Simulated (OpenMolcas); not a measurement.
# One shape, several levels: C3H3 (propargyl radical)

Wanted: a comparison of 6 runs (UHF/3-21G, UB3LYP/6-31G*, U-revPBE/def2-SVPD, UBHLYP/def2-SVPD, UBLYP/def2-SVPD, ROCCSD(T)/def2-SVPD) of C3H3 (propargyl radical). 

Program for the calculation: OpenMolcas 26.06.

**Experimental background.**

Propargyl radical, C₃H₃: measured properties of the free and matrix-isolated molecule

Propargyl, H₂C–C≡CH, is a planar, resonance-stabilized radical whose unpaired electron is shared between the CH₂ carbon and the terminal acetylenic carbon. Its nearly linear carbon chain makes it a near-prolate top with one large and two small, nearly equal rotational constants.

For the gas-phase ground vibrational state, a combined fit to laboratory and interstellar rotational lines gives B = 9523.6746 ± 0.0041 MHz and C = 9206.8776 ± 0.0041 MHz (3σ) [1]. Earlier high-resolution infrared work gave A = 9.60847 ± 0.00018 cm⁻¹ and (B+C)/2 = 0.312386 ± 0.000012 cm⁻¹ (1σ), as quoted in [2]; the latter agrees with the rotational fit within its uncertainty.

The rotational fit also shows hyperfine coupling at both ends of the chain. The Fermi contact constants are −54.20 ± 0.12 MHz for the two equivalent methylenic hydrogens and −36.322 ± 0.025 MHz for the acetylenic one [1]. The dipolar components are T_aa = 17.400 ± 0.026 and T_bb = −17.220 ± 0.038 MHz for the acetylenic hydrogen, and T_aa = −14.122 ± 0.020 MHz for the methylenic ones (all 3σ) [1].

The dipole moment is small: Stark spectra in superfluid helium droplets, fitted with a rotational temperature of 0.37 K, give −0.150 ± 0.005 D, the magnitude being measured and the sign taken from ab initio calculation [2]. The equal magnitude adopted from earlier work in [1] appears to be the same determination.

The acetylenic C–H stretch has its band origin at 3322.292 ± 0.010 cm⁻¹ in the gas phase, quoted from earlier work, and at 3322.15 ± 0.01 cm⁻¹ in helium droplets [2]. In an argon matrix at 4 K, a band at 3309 cm⁻¹ is assigned to propargyl formed by pyrolysis of 2-cyclopentenone [4]; its lower position is probably a matrix shift. Earlier rare-gas matrix work also identified bands at 484 and 686 cm⁻¹ [2]. A harmonic calculation should place the C–H stretch roughly 130 cm⁻¹ above the observed fundamental.

The adiabatic ionization energy is 8.70 eV, from a strong band in the mass-selected threshold photoelectron spectrum of pyrolysis products, assigned with the help of a Franck–Condon simulation [3].

Sources

[1] "Detection of the propargyl radical at lambda 3 mm" (2021, arXiv:2112.05370)
[2] "Free Radicals in Superfluid Liquid Helium Nanodroplets: A Pyrolysis Source for the Production of Propargyl Radical" (2006, arXiv:physics/0608086)
[3] "Decomposition of Picolyl Radicals at High Temperature: A Mass Selective Threshold Photoelectron Spectroscopy Study" (2019, doi:10.1002/chem.201903937)
[4] "Thermal Decomposition of 2-Cyclopentenone" (2024, doi:10.1021/acs.jpca.4c05532)

The runs below aren't set against these values.

## 1. The system as given

C3H3: 6 atoms, total charge 0, spin state doublet. As SMILES, `[CH]=C=C`. The coordinates come from a PBE0-D4/def2-TZVP relaxation.

Bond lengths: C1–C2 1.221 Å, C2–C3 1.363 Å, C1–H4 1.064 Å, C3–H5 1.083 Å, C3–H6 1.083 Å. Angles: C1–C2–C3 180.0°, C2–C1–H4 180.0°, C2–C3–H5 120.7°, C2–C3–H6 120.7°, H5–C3–H6 118.5°.

## 2. Energy and forces at UHF/3-21G (run 1)

calc.inp

```
* C3H3 Hartree-Fock
&GATEWAY
BasLib = $CurrDir
Coord
6
angstrom
C       -1.297370      -0.372050      -0.660670
C       -0.243330      -0.069800      -0.124030
C        0.933680       0.267820       0.475340
H       -2.216040      -0.635710      -1.128070
H        1.865050       0.234380      -0.075790
H        0.958010       0.575350       1.513210
Basis = 3-21G
Group = NoSym
&SEWARD
&SCF
UHF
Spin = 2
Thresholds = 1e-10 1e-07 1e-07 1e-05
PrOrbitals = 1 1
&ALASKA
```

The basis set 3-21G is read from a file made from the Basis Set Exchange's data (not shown).

Command:

```
export MOLCAS_MEM=1860
pymolcas calc.inp > calc.log
```

The program printed:

```text
--- Start Module: gateway ---
[...]
--- Stop Module: gateway /rc=_RC_ALL_IS_WELL_ ---
[...]
      Basis functions           33
[...]
--- Start Module: scf ---
[...]
       Convergence after  20 Iterations
[...]
::    Total SCF energy                               -114.6140576731
[...]
      Total spin, S                                     0.6184902567
[...]
      Total electronic charge=   21.000000
      Total            charge=   -0.000000
[...]
      Dipole Moment (debye):
      Origin of the operator (angstrom)=   -0.1710   -0.0490   -0.0871
                   X=  9.3571E-02               Y=  2.6620E-02               Z=  4.8161E-02           Total=  1.0855E-01
      Quadrupole Moment (debye*angstrom):
[...]
--- Stop Module: scf /rc=_RC_ALL_IS_WELL_ ---
--- Start Module: alaska ---
[...]
 *              Molecular gradients               *
 **************************************************
  Irreducible representation: a
 ------------------------------------------------------------------------------------------
                              X                       Y                       Z
 ------------------------------------------------------------------------------------------
  C1                1.13087307731199E-02    3.25098648391675E-03    5.74132771395508E-03
  C2                5.55779789197786E-03    1.58876033125566E-03    2.83056849143692E-03
  C3               -1.38550159682707E-02   -3.97308714630129E-03   -7.06207151159655E-03
  H4               -8.48666482745886E-03   -2.43783894510019E-03   -4.30752663108191E-03
  H5                5.78459286361355E-03   -3.60317382739721E-04   -3.94073782038706E-03
  H6               -3.09440732994520E-04    1.93149665895542E-03    6.73843975769728E-03
 ------------------------------------------------------------------------------------------
--- Stop Module: alaska /rc=_RC_ALL_IS_WELL_ ---
[...]
```

Wall time 2.1 s (1 thread of Arm Neoverse V1, shared host); peak memory 0.38 GiB.

## 3. Energy and forces at UB3LYP/6-31G(d) (spherical functions) (run 2)

calc.input

```
* C3H3 Kohn-Sham DFT

&GATEWAY
 BasLib
 $CurrDir
 Coord
 6
 angstrom
 C       -1.297370      -0.372050      -0.660670
 C       -0.243330      -0.069800      -0.124030
 C        0.933680       0.267820       0.475340
 H       -2.216040      -0.635710      -1.128070
 H        1.865050       0.234380      -0.075790
 H        0.958010       0.575350       1.513210
 Basis
 6-31Gs
 Group
 NoSym

&SEWARD
 GridInput
 Grid=UltraFine
 End of Grid

&SCF
 UHF
 Spin
 2
 KSDFT
 B3LYP
 Thresholds
 1e-10 1e-07 1e-07 1e-05
 PrOrbitals
 1

&ALASKA
```

The basis set 6-31G* is read from a file made from the Basis Set Exchange's data (not shown).

Command:

```
export MOLCAS_MEM=1860
pymolcas calc.input > calc.log
```

The program printed:

```text
--- Start Module: gateway ---
[...]
--- Stop Module: gateway /rc=_RC_ALL_IS_WELL_ ---
[...]
      Basis functions           48
[...]
--- Start Module: scf ---
[...]
       Convergence after  17 Iterations
[...]
::    Total KS-DFT energy                            -115.9984607744
[...]
      Total spin, S                                     0.5108227237
[...]
      Total electronic charge=   21.000000
      Total            charge=   -0.000000
[...]
      Dipole Moment (debye):
      Origin of the operator (angstrom)=   -0.1710   -0.0490   -0.0871
                   X= -2.1192E-02               Y= -6.2949E-03               Z= -1.0357E-02           Total=  2.4413E-02
      Quadrupole Moment (debye*angstrom):
[...]
--- Stop Module: scf /rc=_RC_ALL_IS_WELL_ ---
[...]
--- Start Module: alaska ---
[...]
 *              Molecular gradients               *
 **************************************************
  Irreducible representation: a
 ------------------------------------------------------------------------------------------
                              X                       Y                       Z
 ------------------------------------------------------------------------------------------
  C1                1.19301858539416E-02    3.42320087152270E-03    6.06768615252129E-03
  C2               -6.55844623610990E-03   -1.88361256786074E-03   -3.34368106235527E-03
  C3               -2.99110931025393E-03   -8.57823177795813E-04   -1.52762590368694E-03
  H4                1.20153124084066E-03    3.44384178009749E-04    6.18714490083772E-04
  H5               -2.39212655510412E-03   -2.87888245177823E-04    1.42816013338321E-04
  H6               -1.19003499328557E-03   -7.38261058694345E-04   -1.95790968989495E-03
 ------------------------------------------------------------------------------------------
--- Stop Module: alaska /rc=_RC_ALL_IS_WELL_ ---
[...]
```

Run time: 21 s. Hardware: 1 thread of Arm Neoverse V1, shared host; peak memory 0.38 GiB.

Runs 3 to 5 aren't shown in full; the table further down has their settings and results.

## 4. The energy at ROCCSD(T)/def2-SVPD (run 6)

geom.xyz

```xyz
6

C     -1.297370    -0.372050    -0.660670
C     -0.243330    -0.069800    -0.124030
C      0.933680     0.267820     0.475340
H     -2.216040    -0.635710    -1.128070
H      1.865050     0.234380    -0.075790
H      0.958010     0.575350     1.513210
```

test.inp

```
>>> EXPORT MOLCAS_PRINT=2

&GATEWAY
  BasLib
  $CurrDir
  Coord
  geom.xyz
  Basis
  def2-SVPD
  Group
  NoSym

&SEWARD

&SCF
  UHF
  Spin
  2
  Thresholds
  1e-10 1e-07 1e-07 1e-05
  PrOrbitals
  1 2

&RASSCF
  FileOrb
  $Project.UnaOrb
  Spin
  2
  Nactel
  1 0 0
  Inactive
  10
  Ras2
  1
  OutOrbitals
  Canonical
  OrbListing
  Nothing

&MOTRA
  JobIph
  Frozen
  3

&CCSDT
  CCT
  Triples
  3
  Iterations
  80
  Accuracy
  1e-08
  Extrapolation
  5 4
```

The basis set def2-SVPD is read from a file made from the Basis Set Exchange's data (not shown).

Command:

```
export MOLCAS_MEM=1860
pymolcas test.inp > test.log
```

The program printed:

```text
--- Start Module: gateway ---
[...]
--- Stop Module: gateway /rc=_RC_ALL_IS_WELL_ ---
[...]
      Basis functions           84
[...]
       Convergence after  20 Iterations
[...]
::    Total SCF energy                               -115.1687958113
[...]
      Total spin, S                                     0.6012450330
[...]
      Number of active orbitals                  1
[...]
      Spin quantum number                      0.5
[...]
      Active orbitals                            1
[...]
      Number of CSFs                             1
[...]
      Number of root(s) required                 1
[...]
      Convergence after 15 iterations
[...]
      printout of CI-coefficients larger than  0.05 for root  1
      energy=    -115.151710
      conf/sym  1     Coeff  Weight
             1  u   1.00000 1.00000
      Natural orbitals and occupation numbers for root  1
      sym 1:   1.000000
      ************************************************************************************************************************
      *                                                    Final results                                                     *
[...]
::    RASSCF root number  1 Total energy:   -115.15170958
[...]
      Total electronic charge=   21.000000
      Total            charge=   -0.000000
[...]
      Dipole Moment (debye):
      Origin of the operator (angstrom)=   -0.1710   -0.0490   -0.0871
                   X=  3.1390E-01               Y=  8.9829E-02               Z=  1.6031E-01           Total=  3.6374E-01
      Quadrupole Moment (debye*angstrom):
[...]
--- Start Module: motra ---
[...]
      *** WARNING: Default frozen orbitals is overwritten by user input.
      *** Default values:   3
[...]
--- Stop Module: motra /rc=_RC_ALL_IS_WELL_ ---
--- Start Module: ccsdt ---
[...]
      Convergence after                    20  Iterations
      Total energy (diff) :    -115.57066174      -0.00000001
[...]
 METHOD                       : CCSD+T(CCSD)+<T3(1)WT1>+<T3(1)UT2> = CCSD(T)
[...]
       CCSD     =      -115.5706617444240
[...]
--- Stop Module: ccsdt /rc=_RC_ALL_IS_WELL_ ---
[...]
```

Run time: 34 s. Hardware: 1 thread of Arm Neoverse V1, shared host; peak memory 0.46 GiB.

## 5. Overview of the runs

```csv
run,level,integration grid,task,energy (Eh),dipole moment (D),HOMO energy (eV),LUMO energy (eV),wall time
1,UHF/3-21G,–,gradient,-114.614058,0.11,-9.65,2.97,2.1 s
2,UB3LYP/6-31G* (spherical functions),UltraFine,gradient,-115.998461,0.02,-5.67,-2.26,21 s
3,U-revPBE/def2-SVPD,UltraFine,gradient,-115.892172,0.09,-5.06,-3.44,42 s
4,UBHLYP/def2-SVPD,UltraFine,gradient,-115.846348,0.12,-7.45,-1.28,39 s
5,UBLYP/def2-SVPD,UltraFine,gradient,-115.872227,0.07,-4.91,-3.50,43 s
6,ROCCSD(T)/def2-SVPD,–,energy,-115.588749,–,–,–,34 s
```

## 6. Outcome

| quantity | value |
| --- | --- |
| run 6: total energy | -115.58875 Eh |
| run 6: (T) correction | -18.09 mEh |

In words: Over runs 1, 2, 3, 4, 5 the dipole moment (its size) runs from 0.02 D (UB3LYP/6-31G*) to 0.12 D (UBHLYP/def2-SVPD). The two ends differ in method and basis. The two dipoles point in opposite directions. Totals of different functionals can't be ranked against each other. Spin contamination of the reference: run 1 ⟨S²⟩ = 1.00. All runs together took 3 min, the longest 43 s.
